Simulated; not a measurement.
**H₃O (doublet): from Hartree-Fock to the top rungs, aug-cc-pVDZ**

Aim: climb from Hartree-Fock through coupled cluster and multireference methods for H₃O (doublet) at one geometry and basis, and see what each rung misses.

The runs use an electronic-structure code, Gaussian basis; aug-cc-pVDZ, core rule «outside noble gas», up to 1 orbitals frozen.

To be run: UHF; CCSD(T) on ROHF; CCSD(T) on UHF; BCCD(T) on ROHF; CISD; CCSDT(Q) on ROHF; CCSDT(Q) on UHF; CASSCF and MRCISD+Q, 9 electrons in 7 orbitals; CASSCF and MRCISD+Q(relaxed), 9 electrons in 7 orbitals; CASSCF and NEVPT2, 9 electrons in 7 orbitals.

25 further runs of the same task are left out: 2 for a known fault of the program, 9 that didn't finish, 14 set aside as unsound or not needed.

### Step 1. The geometry

The geometry is a PBE0/def2-TZVPD stationary point (not a proven minimum) of the parent state, kept for this charge and spin.

4 atoms, charge 0, spin multiplicity 2.

Atoms are counted from 1 here; the program's logs count them from 0.

Bond lengths: O1–H2 0.994 Å, O1–H3 1.048 Å, O1–H4 1.048 Å. Angles: H2–O1–H3 107.0°, H2–O1–H4 107.0°, H3–O1–H4 115.0°.

As a file:

```xyz
4

O     0.0539   -0.0023    0.0000
H    -0.2773    0.9344    0.0000
H    -0.2892   -0.4486    0.8837
H    -0.2892   -0.4486   -0.8837
```

In the tables R marks a restricted open-shell determinant and U an unrestricted one; 'valence' is the active space of 9 electrons in 7 orbitals; energies count from the table's Hartree-Fock row.

### Step 2. UHF

File in.yaml:

```yaml
crystal:
  periodic: [false, false, false]
  atoms:
    - {symbol: O, position_ang: [0.053909, -0.002347, 0.000000]}
    - {symbol: H, position_ang: [-0.277338, 0.934360, 0.000002]}
    - {symbol: H, position_ang: [-0.289188, -0.448554, 0.883737]}
    - {symbol: H, position_ang: [-0.289189, -0.448551, -0.883738]}
basis:
  gaussian: {orbitals: aug-cc-pVDZ}
magnetization: {spin_polarized: true, initial_magnetization: 1}
hamiltonian: {xc: hf}
output: {orbitals: {seedname: orbitals}}
```

Started as:

```bash
> dft run in.yaml --threads 1 --pin off --events-out ev --progress --plain --max-ram 2393MiB
```

The program printed:

```text
Functional definition: HF
  name "HF"
  cite "Fock, Z. Phys. 61, 126 (1930) doi:10.1007/BF01340294"
  parent pbe
  exchange = exact_x
  correlation = 0
408 factors; their error is unknown
mean field evaluation 1: about -2079.9870 eV, gradient 1.7e1 eV
mean field evaluation 2: about -2080.8873 eV, gradient 1.0e1 eV
mean field evaluation 4: about -2081.2887 eV, gradient 5.8e-1 eV
mean field evaluation 8: about -2081.3415 eV, gradient 1.5e-1 eV
mean field -2081.34172311 eV, -76.4878975401 hartree, gradient 2.4e-5 eV, S^2 0.752898; 0 other end points of the search recorded, 0 dependent functions left out
reference -2081.34172311 eV, -76.4878975401 hartree; 6, 5 occupied and 44, 45 virtual orbitals, 408 factors
Total energy: -2081.34172311 eV, -76.4878975401 hartree
```

Wall time 0.15 s (1 thread of Arm Neoverse V1, shared host).

From the report: ⟨S²⟩ of the determinant 0.753 (pure doublet: 0.75).

### Step 3. CCSD(T) on ROHF

Edit in.yaml of step 2 so:

```diff
@@ -9,4 +9,4 @@
   gaussian: {orbitals: aug-cc-pVDZ}
-magnetization: {spin_polarized: true, initial_magnetization: 1}
-hamiltonian: {xc: hf}
-output: {orbitals: {seedname: orbitals}}
+magnetization: {spin_polarized: false, initial_magnetization: 1}
+correlation: {method: ccsd_t, electrons: outside_noble_gas}
+output: {forces: true}
```

The command is unchanged.

The program printed, shortened:

```text
Functional definition: HF
  name "HF"
  cite "Fock, Z. Phys. 61, 126 (1930) doi:10.1007/BF01340294"
  parent pbe
[...]
468 factors; integrals over basis functions are off by at most 7.7e-4 eV
[...]
mean field -2081.31684066 eV, -76.4869831270 hartree, gradient 1.3e-6 eV, S^2 0.750000; 2 other end points of the search recorded, 0 dependent functions left out
determinant -2081.31684066 eV, -76.4869831270 hartree, with singles and doubles -2088.03997107 eV, -76.7340536127 hartree
determinant -2079.34143671 eV, -76.4143883708 hartree, with singles and doubles -2085.85923421 eV, -76.6539130112 hartree
determinant -2079.20258737 eV, -76.4092857519 hartree, with singles and doubles -2085.67864746 eV, -76.6472765704 hartree
1 core orbitals not correlated: weight in the atoms' cores, before any rotation towards them, 1.000 or more for the frozen orbitals, at most 0.000 for the correlated occupied ones
reference -2081.31684066 eV, -76.4869831270 hartree; 5, 4 occupied and 44, 45 virtual orbitals, 468 factors
second order -6.44183072 eV of doubles, -0.01429602 eV of singles
cycle   1  -6.70329519 eV  change   -2.6e-1 eV  update   2.4e-2
[...]
cycle  12  -6.72252867 eV  change   -1.4e-7 eV  update   3.1e-7
perturbative correction -0.18259932 eV, -0.0067104013 hartree
[...]
Total energy: -2088.22196865 eV, -76.7407419002 hartree
Atom 0 at     0.053909    -0.002347     0.000000 Å, force     0.281826    -0.589641     0.000000 eV/Å
Atom 1 at    -0.277338     0.934360     0.000002 Å, force    -0.232064     0.601905    -0.000000 eV/Å
Atom 2 at    -0.289188    -0.448554     0.883737 Å, force    -0.024881    -0.006132    -0.500739 eV/Å
Atom 3 at    -0.289189    -0.448551    -0.883738 Å, force    -0.024881    -0.006132     0.500739 eV/Å
Dipole moment:     0.025521     0.054868     0.000000 e Å
```

Run time: 4.5 s. Hardware: 1 thread of Arm Neoverse V1, shared host.

From the report: correlation -6.9051 eV; T1 0.021; largest double amplitude 0.03.

### Step 4. CCSD(T) on UHF

Edit in.yaml of step 3 so:

```diff
@@ -9,3 +9,3 @@
   gaussian: {orbitals: aug-cc-pVDZ}
-magnetization: {spin_polarized: false, initial_magnetization: 1}
+magnetization: {spin_polarized: true, initial_magnetization: 1}
 correlation: {method: ccsd_t, electrons: outside_noble_gas}
```

The command is unchanged.

The program printed, shortened:

```text
Functional definition: HF
  name "HF"
  cite "Fock, Z. Phys. 61, 126 (1930) doi:10.1007/BF01340294"
  parent pbe
[...]
468 factors; integrals over basis functions are off by at most 7.7e-4 eV
[...]
mean field -2081.34183436 eV, -76.4879016286 hartree, gradient 2.4e-6 eV, S^2 0.752898; 2 other end points of the search recorded, 0 dependent functions left out
determinant -2081.34183436 eV, -76.4879016286 hartree, with singles and doubles -2088.03869483 eV, -76.7340067115 hartree
determinant -2079.35214060 eV, -76.4147817314 hartree, with singles and doubles -2085.86198284 eV, -76.6540140213 hartree
determinant -2079.21011387 eV, -76.4095623457 hartree, with singles and doubles -2085.68116592 eV, -76.6473691220 hartree
1 core orbitals not correlated: weight in the atoms' cores, before any rotation towards them, 1.000 or more for the frozen orbitals, at most 0.000 for the correlated occupied ones
reference -2081.34183436 eV, -76.4879016286 hartree; 5, 4 occupied and 44, 45 virtual orbitals, 468 factors
second order -6.43343012 eV of doubles, -0.00000000 eV of singles
cycle   1  -6.67988461 eV  change   -2.6e-1 eV  update   2.2e-2
[...]
cycle  12  -6.69877122 eV  change   -1.4e-7 eV  update   3.2e-7
perturbative correction -0.18165986 eV, -0.0066758768 hartree
[...]
Total energy: -2088.22226544 eV, -76.7407528071 hartree
Atom 0 at     0.053909    -0.002347     0.000000 Å, force     0.282377    -0.589481     0.000000 eV/Å
Atom 1 at    -0.277338     0.934360     0.000002 Å, force    -0.232199     0.602160     0.000000 eV/Å
Atom 2 at    -0.289188    -0.448554     0.883737 Å, force    -0.025089    -0.006340    -0.500180 eV/Å
Atom 3 at    -0.289189    -0.448551    -0.883738 Å, force    -0.025089    -0.006340     0.500180 eV/Å
Dipole moment:     0.025587     0.054839     0.000000 e Å
```

Run time: 4.4 s. Hardware: 1 thread of Arm Neoverse V1, shared host.

From the report: ⟨S²⟩ of the determinant 0.753 (pure doublet: 0.75); correlation -6.8804 eV; T1 0.018; largest double amplitude 0.03.

### Step 5. BCCD(T) on ROHF

Edit in.yaml of step 4 so:

```diff
@@ -9,4 +9,3 @@
   gaussian: {orbitals: aug-cc-pVDZ}
-magnetization: {spin_polarized: true, initial_magnetization: 1}
-correlation: {method: ccsd_t, electrons: outside_noble_gas}
-output: {forces: true}
+magnetization: {spin_polarized: false, initial_magnetization: 1}
+correlation: {method: bccd_t, electrons: outside_noble_gas}
```

Same command.

The program printed, shortened:

```text
Functional definition: HF
  name "HF"
  cite "Fock, Z. Phys. 61, 126 (1930) doi:10.1007/BF01340294"
  parent pbe
[...]
468 factors; integrals over basis functions are off by at most 7.7e-4 eV
[...]
mean field -2081.31684066 eV, -76.4869831270 hartree, gradient 1.3e-6 eV, S^2 0.750000; 2 other end points of the search recorded, 0 dependent functions left out
determinant -2081.31684066 eV, -76.4869831270 hartree, with singles and doubles -2088.03997107 eV, -76.7340536127 hartree
determinant -2079.34143671 eV, -76.4143883708 hartree, with singles and doubles -2085.85923421 eV, -76.6539130112 hartree
determinant -2079.20258737 eV, -76.4092857519 hartree, with singles and doubles -2085.67864746 eV, -76.6472765704 hartree
1 core orbitals not correlated: weight in the atoms' cores, before any rotation towards them, 1.000 or more for the frozen orbitals, at most 0.000 for the correlated occupied ones
reference -2081.31684066 eV, -76.4869831270 hartree; 5, 4 occupied and 44, 45 virtual orbitals, 468 factors
second order -6.44183072 eV of doubles, -0.01429602 eV of singles
cycle   1  -6.70077300 eV  change   -2.6e-1 eV  update   2.5e-2
[...]
cycle  10  -6.71444635 eV  change   -6.1e-8 eV  update   4.5e-6
perturbative correction -0.19194082 eV, -0.0070536949 hartree
Total energy: -2088.22322783 eV, -76.7407881742 hartree
```

Wall time 2.1 s (1 thread of Arm Neoverse V1, shared host).

From the report: correlation -6.9064 eV; largest double amplitude 0.03.

### Step 6. CISD

Edit in.yaml of step 5 so:

```diff
@@ -10,2 +10,2 @@
 magnetization: {spin_polarized: false, initial_magnetization: 1}
-correlation: {method: bccd_t, electrons: outside_noble_gas}
+correlation: {active_space: {ras: {orbitals: [4, 1, 44], electrons: 9, max_holes: 2, max_particles: 2}, fixed_orbitals: true}}
```

Same command.

The program printed:

```text
Functional definition: HF
  name "HF"
  cite "Fock, Z. Phys. 61, 126 (1930) doi:10.1007/BF01340294"
  parent pbe
  exchange = exact_x
  correlation = 0
468 factors; integrals over basis functions are off by at most 7.7e-4 eV
mean field evaluation 1: about -2080.1746 eV, gradient 2.3e1 eV
mean field evaluation 2: about -2080.1750 eV, gradient 2.3e1 eV
mean field evaluation 4: about -2081.2973 eV, gradient 2.0e0 eV
mean field evaluation 8: about -2081.3168 eV, gradient 8.0e-2 eV
mean field -2081.31684066 eV, -76.4869831270 hartree, gradient 1.3e-6 eV, S^2 0.750000; 0 other end points of the search recorded, 0 dependent functions left out
reference -2081.31684066 eV, -76.4869831270 hartree; 6, 5 occupied and 44, 45 virtual orbitals, 468 factors
state -2087.70836182 eV, -76.7218671973 hartree
Total energy: -2087.70836182 eV, -76.7218671973 hartree
```

Run time: 2 s. Hardware: 1 thread of Arm Neoverse V1, shared host.

From the report: 41,517 determinants.

### Step 7. CCSDT(Q) on ROHF

Edit in.yaml of step 6 so:

```diff
@@ -10,2 +10,2 @@
 magnetization: {spin_polarized: false, initial_magnetization: 1}
-correlation: {active_space: {ras: {orbitals: [4, 1, 44], electrons: 9, max_holes: 2, max_particles: 2}, fixed_orbitals: true}}
+correlation: {method: ccsdt_q, electrons: outside_noble_gas}
```

Same command.

The program printed, shortened:

```text
Functional definition: HF
  name "HF"
  cite "Fock, Z. Phys. 61, 126 (1930) doi:10.1007/BF01340294"
  parent pbe
[...]
825 factors; integrals over basis functions are off by at most 2.2e-7 eV
[...]
mean field -2081.31684181 eV, -76.4869831692 hartree, gradient 1.3e-6 eV, S^2 0.750000; 2 other end points of the search recorded, 0 dependent functions left out
determinant -2081.31684181 eV, -76.4869831692 hartree, with singles and doubles -2088.03998024 eV, -76.7340539495 hartree
determinant -2079.34143721 eV, -76.4143883892 hartree, with singles and doubles -2085.85926779 eV, -76.6539142451 hartree
determinant -2079.20258771 eV, -76.4092857641 hartree, with singles and doubles -2085.67865516 eV, -76.6472768532 hartree
1 core orbitals not correlated: weight in the atoms' cores, before any rotation towards them, 1.000 or more for the frozen orbitals, at most 0.000 for the correlated occupied ones
reference -2081.31684181 eV, -76.4869831692 hartree; 5, 4 occupied and 44, 45 virtual orbitals, 825 factors
second order -6.44184959 eV of doubles, -0.01429605 eV of singles
cycle   1  -6.52928024 eV  change   -7.3e-2 eV  update   6.7e-2
[...]
cycle  14  -6.91358132 eV  change    3.1e-7 eV  update   9.5e-7
perturbative correction -0.01633941 eV, -0.0006004624 hartree
Total energy: -2088.24676255 eV, -76.7416530591 hartree
```

Run time: 41 s. Hardware: 1 thread of Arm Neoverse V1, shared host; peak memory 0.56 GiB.

From the report: correlation -6.9299 eV; T1 0.022; largest double amplitude 0.03.

[end of part 1 of 2]
